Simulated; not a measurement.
According to DFT-PBE with PAW potentials, KTaO3 in the cubic perovskite structure (Pm-3m) relaxes to a = 4.023 Å. K has 12 nearest neighbours from 2.84 Å (cuboctahedral); Ta has 6 nearest neighbours from 2.01 Å (octahedral). Against the elements it lies at -2.65 eV/atom, with no fitted shifts.

It is gapped at this level: 2.17 eV (indirect). The valence maximum lies at R and the conduction minimum at Γ. Gap from PBE with spin–orbit coupling: 2.03 eV.

An equation-of-state fit gives a bulk modulus of 189 GPa.

Measured, for comparison: gap (eV) 3.64 [indirect; temperature not stated; as given in Burak Himmetoglu, Anderson Janotti, Journal of Physics Condensed Matter (2016), arXiv:1601.06205] against 2.17 (2.03 with spin–orbit coupling); B₀ (GPa) 220 [temperature not stated; as given in S. Tinte, M. G. Stachiotti, C. O. Rodriguez et al., Physical review. B, Condensed matter (1998), arXiv:cond-mat/9809379] against 189. The calculation is for a static lattice.

The PBE relaxation kept the symmetry of its start. No spin polarisation was allowed. The references are the lowest solids computed at this level, not always the standard phases (solids in place of the gases). Spin–orbit coupling is left out wherever it is not named.

Potentials: the earlier of the program's two PAW sets.
